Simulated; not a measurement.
TiAl₃ in space group I4/mmm (No. 139; Al on 2b, Al on 4d, Ti on 2a), plane-wave PAW r²SCAN, all energies at zero smearing, with the estimated change up to a 700 eV cutoff added, with one set of potentials and settings (totals compare only within such a set). Cell of 4 atoms (3 Al, 1 Ti): -4127.348 eV.

| element | reference phase | E (eV/atom) |
|---|---|---|
| Al | Fm-3m, 1 atoms in the cell | -540.4083 |
| Ti | P6/mmm, 3 atoms in the cell | -2504.3896 |

Formation energy per atom, worked out: (-4127.348 − 3×(-540.4083) − 1×(-2504.3896))/4 = -0.433 eV/atom (-42 kJ per mol of atoms), at 0 K, without zero-point energy or fitted corrections.

Measured, for comparison: ΔH_f (eV/atom) -0.38 [room temperature; 298 K; as given in Amanda Wang, Ryan Kingsbury, Matthew McDermott et al., Scientific Reports (2021), doi:10.1038/s41598-021-94550-5] against -0.43. The calculation is for a static lattice.

Symmetry was held in the r²SCAN relaxation; of distortions, only those at the zone centre were tested. No spin polarisation was allowed. The references are the lowest solids computed at this level, not always the standard phases.

Potentials: the later of the program's two PAW sets.
